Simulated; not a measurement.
# Si₂HO (doublet): one geometry, many settings at a displaced geometry (v2), part 2 of 2

Gaussian basis; the settings change from run to run. The steps go on from the part before.

## 4. CCSD(T)/cc-pVDZ

in.yaml

```yaml
crystal:
  periodic: [false, false, false]
  atoms:
    - {symbol: Si, position_ang: [0.069990, 0.027709, 1.658637]}
    - {symbol: O, position_ang: [-0.094885, 0.063716, 0.052720]}
    - {symbol: Si, position_ang: [-0.018264, -0.112274, -1.621447]}
    - {symbol: H, position_ang: [0.064844, 1.344970, -1.873124]}
basis:
  gaussian: {orbitals: cc-pVDZ}
magnetization: {spin_polarized: false, initial_magnetization: 1}
hamiltonian: {xc: {name: PBE}}
correlation: {method: ccsd_t, electrons: outside_noble_gas}
```

Started as:

```console
$ dft run in.yaml --threads 1 --pin off --events-out ev --progress --plain --max-ram 2393MiB
```

What it wrote:

```text
Functional definition: PBE
  name "PBE"
  cite "Perdew, Burke & Ernzerhof, Phys. Rev. Lett. 77, 3865 (1996) doi:10.1103/PhysRevLett.77.3865"
  parent pbe
  parameter kappa = 0.804
  parameter beta = 0.06672455060314922
  exchange = pbe_x(kappa = kappa, mu = beta*pi^2/3)
  correlation = pbe_c(beta = beta)
539 factors; integrals over basis functions are off by at most 1.3e-3 eV
mean field evaluation 1: about -17798.3916 eV, gradient 5.8e1 eV
mean field evaluation 2: about -17798.3901 eV, gradient 5.8e1 eV
mean field evaluation 4: about -17806.2419 eV, gradient 1.0e1 eV
mean field evaluation 8: about -17806.6935 eV, gradient 8.6e-1 eV
mean field evaluation 16: about -17806.6961 eV, gradient 7.6e-4 eV
mean field evaluation 32: about -17804.4596 eV, gradient 5.6e0 eV
mean field evaluation 64: about -17781.7658 eV, gradient 2.6e1 eV
mean field -17806.69613605 eV, -654.3840131877 hartree, gradient 8.3e-6 eV, S^2 0.750000; 7 other end points of the search recorded, 0 dependent functions left out
mean field evaluation 96: about -17773.0232 eV, gradient 2.5e1 eV
mean field evaluation 128: about -17776.5231 eV, gradient 5.6e-2 eV
mean field evaluation 160: about -17776.3841 eV, gradient 3.1e-2 eV
mean field evaluation 192: about -17776.5229 eV, gradient 4.7e-2 eV
11 core orbitals not correlated: weight in the atoms' cores, before any rotation towards them, 1.000 or more for the frozen orbitals, at most 0.000 for the correlated occupied ones
reference -17775.03084036 eV, -653.2203350345 hartree; 8, 7 occupied and 36, 37 virtual orbitals, 539 factors
second order -10.05696371 eV of doubles, -0.69803787 eV of singles
cycle   1  -10.19431706 eV  change    5.3e-1 eV  update   1.5e-1
cycle   2  -10.67955612 eV  change   -4.9e-1 eV  update   8.8e-2
cycle   3  -10.89219577 eV  change   -2.1e-1 eV  update   3.2e-2
cycle   4  -10.91496355 eV  change   -2.3e-2 eV  update   2.1e-2
cycle   5  -10.93856659 eV  change   -2.4e-2 eV  update   1.4e-2
cycle   6  -10.94804028 eV  change   -9.5e-3 eV  update   5.5e-3
cycle   7  -10.94742078 eV  change    6.2e-4 eV  update   2.6e-3
cycle   8  -10.94911802 eV  change   -1.7e-3 eV  update   9.1e-4
cycle   9  -10.94878518 eV  change    3.3e-4 eV  update   5.2e-4
cycle  10  -10.94877995 eV  change    5.2e-6 eV  update   3.8e-4
cycle  11  -10.94885073 eV  change   -7.1e-5 eV  update   3.4e-4
cycle  12  -10.94868057 eV  change    1.7e-4 eV  update   3.0e-4
cycle  13  -10.94881521 eV  change   -1.3e-4 eV  update   2.4e-4
cycle  14  -10.94893188 eV  change   -1.2e-4 eV  update   1.5e-4
cycle  15  -10.94885197 eV  change    8.0e-5 eV  update   7.5e-5
cycle  16  -10.94885336 eV  change   -1.4e-6 eV  update   4.5e-5
cycle  17  -10.94884674 eV  change    6.6e-6 eV  update   2.4e-5
cycle  18  -10.94883723 eV  change    9.5e-6 eV  update   1.5e-5
perturbative correction -0.40595529 eV, -0.0149185818 hartree
WARN: these amplitudes may be one of several solutions (largest doubles amplitude 0.09, level shift 0.06 eV)
Total energy: -17786.38563288 eV, -653.6376159632 hartree
```

Wall time 11 s (1 thread of Arm Neoverse V1, shared host).

From the report: correlation -11.3548 eV; T1 0.058; largest double amplitude 0.09. The orbitals are Kohn-Sham ones, so correlation energy and T1 don't compare with those on Hartree-Fock orbitals. The report flags that the cluster equations may have other roots.

## 5. BCCD(T) on ROHF/cc-pVDZ

Edit in.yaml of step 4 so:

```diff
@@ -10,3 +10,3 @@
 magnetization: {spin_polarized: false, initial_magnetization: 1}
-hamiltonian: {xc: {name: PBE}}
-correlation: {method: ccsd_t, electrons: outside_noble_gas}
+correlation: {method: bccd_t, electrons: outside_noble_gas}
+scf: {lower_state_search: off}
```

Launched as before.

What it wrote:

```text
Functional definition: HF
  name "HF"
  cite "Fock, Z. Phys. 61, 126 (1930) doi:10.1007/BF01340294"
  parent pbe
  exchange = exact_x
  correlation = 0
these checks for a lower state are left out or cut short: stability, starts, cluster_reference, orbital_swaps, neighbouring_geometries, increment
539 factors; integrals over basis functions are off by at most 1.3e-3 eV
mean field evaluation 1: about -17772.0079 eV, gradient 3.4e1 eV
mean field evaluation 2: about -17772.0139 eV, gradient 3.4e1 eV
mean field evaluation 4: about -17776.0263 eV, gradient 5.2e0 eV
mean field evaluation 8: about -17776.3915 eV, gradient 2.4e-1 eV
mean field -17776.39247945 eV, -653.2703743482 hartree, gradient 2.0e-6 eV, S^2 0.750000; 0 other end points of the search recorded, 0 dependent functions left out
11 core orbitals not correlated: weight in the atoms' cores, before any rotation towards them, 1.000 or more for the frozen orbitals, at most 0.000 for the correlated occupied ones
reference -17776.39247945 eV, -653.2703743482 hartree; 8, 7 occupied and 36, 37 virtual orbitals, 539 factors
second order -8.82688766 eV of doubles, -0.06154396 eV of singles
cycle   1  -9.27916779 eV  change   -3.9e-1 eV  update   1.2e-1
cycle   2  -9.66085442 eV  change   -3.8e-1 eV  update   4.5e-2
cycle   3  -9.80284881 eV  change   -1.4e-1 eV  update   3.3e-2
cycle   4  -9.79418084 eV  change    8.7e-3 eV  update   1.5e-2
cycle   5  -9.78938127 eV  change    4.8e-3 eV  update   1.0e-2
cycle   6  -9.78873814 eV  change    6.4e-4 eV  update   6.0e-3
cycle   7  -9.78498729 eV  change    3.8e-3 eV  update   2.3e-3
cycle   8  -9.78496371 eV  change    2.4e-5 eV  update   8.8e-4
cycle   9  -9.78563274 eV  change   -6.7e-4 eV  update   4.0e-4
cycle  10  -9.78547450 eV  change    1.6e-4 eV  update   2.6e-4
cycle  11  -9.78558307 eV  change   -1.1e-4 eV  update   2.1e-4
cycle  12  -9.78555066 eV  change    3.2e-5 eV  update   1.9e-4
cycle  13  -9.78558222 eV  change   -3.2e-5 eV  update   1.7e-4
cycle  14  -9.78563348 eV  change   -5.1e-5 eV  update   1.5e-4
cycle  15  -9.78557863 eV  change    5.5e-5 eV  update   1.2e-4
cycle  16  -9.78552740 eV  change    5.1e-5 eV  update   8.7e-5
cycle  17  -9.78552818 eV  change   -7.8e-7 eV  update   6.4e-5
cycle  18  -9.78556273 eV  change   -3.5e-5 eV  update   4.0e-5
cycle  19  -9.78557378 eV  change   -1.1e-5 eV  update   2.4e-5
cycle  20  -9.78557015 eV  change    3.6e-6 eV  update   1.3e-5
perturbative correction -0.34873615 eV, -0.0128158171 hartree
Total energy: -17786.52678575 eV, -653.6428032355 hartree
Checks for a lower state left out: stability, starts, cluster_reference, orbital_swaps, neighbouring_geometries, increment
```

Wall time 3.1 s (1 thread of Arm Neoverse V1, shared host).

From the report: correlation -10.1343 eV; largest double amplitude 0.09.

## 6. BCCD(T) on ROHF/cc-pVDZ

Edit in.yaml of step 5 so:

```diff
@@ -11,2 +11,2 @@
 correlation: {method: bccd_t, electrons: outside_noble_gas}
-scf: {lower_state_search: off}
+accuracy: high
```

The command is unchanged.

What it wrote:

```text
Functional definition: HF
  name "HF"
  cite "Fock, Z. Phys. 61, 126 (1930) doi:10.1007/BF01340294"
  parent pbe
  exchange = exact_x
  correlation = 0
1136 factors; integrals over basis functions are off by at most 3.6e-9 eV
mean field evaluation 1: about -17771.9950 eV, gradient 3.4e1 eV
mean field evaluation 2: about -17772.0107 eV, gradient 3.4e1 eV
mean field evaluation 4: about -17776.0263 eV, gradient 5.2e0 eV
mean field evaluation 8: about -17776.3916 eV, gradient 2.5e-1 eV
mean field evaluation 16: about -17776.3927 eV, gradient 2.1e-6 eV
mean field evaluation 32: about -17776.3926 eV, gradient 1.0e-2 eV
mean field evaluation 64: about -17776.3602 eV, gradient 4.4e-1 eV
mean field evaluation 96: about -17776.2375 eV, gradient 8.8e-4 eV
mean field evaluation 128: about -17776.2375 eV, gradient 6.6e-3 eV
mean field evaluation 160: about -17772.8216 eV, gradient 4.2e-2 eV
mean field -17776.39266950 eV, -653.2703813323 hartree, gradient 3.0e-8 eV, S^2 0.750000; 7 other end points of the search recorded, 0 dependent functions left out
mean field evaluation 192: about -17776.5075 eV, gradient 2.5e-2 eV
mean field evaluation 224: about -17776.5167 eV, gradient 1.7e-1 eV
mean field evaluation 256: about -17774.1633 eV, gradient 2.7e0 eV
determinant -17776.39266950 eV, -653.2703813323 hartree, with singles and doubles -17786.21118057 eV, -653.6312049590 hartree
determinant -17776.23754890 eV, -653.2646807556 hartree, with singles and doubles -17785.94667629 eV, -653.6214846059 hartree
determinant -17776.39266950 eV, -653.2703813323 hartree, with singles and doubles -17786.21348780 eV, -653.6312897481 hartree
determinant -17776.23754890 eV, -653.2646807556 hartree, with singles and doubles -17785.94641869 eV, -653.6214751393 hartree
11 core orbitals not correlated: weight in the atoms' cores, before any rotation towards them, 1.000 or more for the frozen orbitals, at most 0.000 for the correlated occupied ones
reference -17776.39266950 eV, -653.2703813323 hartree; 8, 7 occupied and 36, 37 virtual orbitals, 1136 factors
second order -8.82693148 eV of doubles, -0.06154417 eV of singles
cycle   1  -9.78168834 eV  change    3.9e-2 eV  update   1.8e-2
cycle   2  -9.78987715 eV  change   -8.2e-3 eV  update   6.4e-3
cycle   3  -9.78887146 eV  change    1.0e-3 eV  update   2.2e-3
cycle   4  -9.78579263 eV  change    3.1e-3 eV  update   1.2e-3
cycle   5  -9.78580136 eV  change   -8.7e-6 eV  update   7.2e-4
cycle   6  -9.78584776 eV  change   -4.6e-5 eV  update   4.6e-4
cycle   7  -9.78562559 eV  change    2.2e-4 eV  update   2.5e-4
cycle   8  -9.78559916 eV  change    2.6e-5 eV  update   1.1e-4
cycle   9  -9.78560536 eV  change   -6.2e-6 eV  update   5.9e-5
cycle  10  -9.78558653 eV  change    1.9e-5 eV  update   2.9e-5
cycle  11  -9.78558836 eV  change   -1.8e-6 eV  update   1.6e-5
cycle  12  -9.78558392 eV  change    4.4e-6 eV  update   9.9e-6
cycle  13  -9.78558424 eV  change   -3.2e-7 eV  update   6.9e-6
cycle  14  -9.78558524 eV  change   -1.0e-6 eV  update   5.9e-6
cycle  15  -9.78558514 eV  change    1.1e-7 eV  update   5.2e-6
cycle  16  -9.78558540 eV  change   -2.6e-7 eV  update   4.6e-6
cycle  17  -9.78558447 eV  change    9.3e-7 eV  update   4.0e-6
cycle  18  -9.78558499 eV  change   -5.3e-7 eV  update   3.3e-6
cycle  19  -9.78558487 eV  change    1.3e-7 eV  update   2.5e-6
cycle  20  -9.78558530 eV  change   -4.3e-7 eV  update   1.7e-6
cycle  21  -9.78558540 eV  change   -1.0e-7 eV  update   1.1e-6
cycle  22  -9.78558512 eV  change    2.7e-7 eV  update   6.2e-7
cycle  23  -9.78558527 eV  change   -1.4e-7 eV  update   3.2e-7
cycle  24  -9.78558518 eV  change    8.4e-8 eV  update   1.7e-7
cycle  25  -9.78558515 eV  change    3.7e-8 eV  update   1.0e-7
cycle  26  -9.78558512 eV  change    2.4e-8 eV  update   6.3e-8
cycle  27  -9.78558511 eV  change    8.7e-9 eV  update   4.1e-8
cycle  28  -9.78558461 eV  change    5.0e-7 eV  update   1.3e-7
cycle  29  -9.78558461 eV  change    6.7e-9 eV  update   5.0e-8
cycle  30  -9.78558455 eV  change    5.7e-8 eV  update   2.2e-8
cycle  31  -9.78558454 eV  change    6.7e-9 eV  update   1.2e-8
cycle  32  -9.78558454 eV  change    1.6e-9 eV  update   7.0e-9
cycle  33  -9.78558454 eV  change    2.1e-9 eV  update   5.1e-9
cycle  34  -9.78558454 eV  change   9.1e-10 eV  update   4.1e-9
cycle  35  -9.78558454 eV  change   -1.6e-9 eV  update   3.1e-9
cycle  36  -9.78558454 eV  change   6.3e-10 eV  update   2.3e-9
cycle  37  -9.78558454 eV  change  -3.4e-10 eV  update   2.0e-9
cycle  38  -9.78558454 eV  change  -1.4e-10 eV  update   1.7e-9
perturbative correction -0.34873218 eV, -0.0128156712 hartree
Total energy: -17786.52698622 eV, -653.6428106025 hartree
```

It took 21 s on 1 thread of Arm Neoverse V1, shared host; peak memory 0.3 GiB.

From the report: correlation -10.1343 eV; largest double amplitude 0.09.

## 7. All runs side by side

Where basis and cores are those of an earlier UCCSDT(Q)/cc-pVDZ run (-17786.5902 eV), and the state is the same kind, the miss against it is given. † marks a result that the program doubts.

```tsv
level	correlated	functions	energy (eV)	from UCCSDT(Q) (meV)	time
BCCD(T) on UHF/cc-pVDZ	outside noble gas	55	-17786.5267	63.5	28 s
CCSDT(Q)/STO-3G (on PBE0 orbitals) †	outside noble gas	24	-17569.9172		26 s
CCSD(T)/cc-pVDZ (on PBE orbitals) †	outside noble gas	55	-17786.3856	204.6	11 s
BCCD(T) on ROHF/cc-pVDZ	outside noble gas	55	-17786.5268	63.4	3.1 s
BCCD(T) on ROHF/cc-pVDZ	outside noble gas	55	-17786.5270	63.2	21 s
```

## 8. Results

This closing draws on all 2 parts.

| quantity | value |
| --- | --- |
| runs | 5 |
| quickest | BCCD(T) on ROHF/cc-pVDZ, 3.1 s |
| slowest | BCCD(T) on UHF/cc-pVDZ, 28 s |

In words: Total energies in different bases, with other cores or another treatment of relativity can't be set against each other. Among the correlated runs with a miss given, it spans +63 to +205 meV. Cores frozen from Kohn-Sham orbitals shift the total energy.
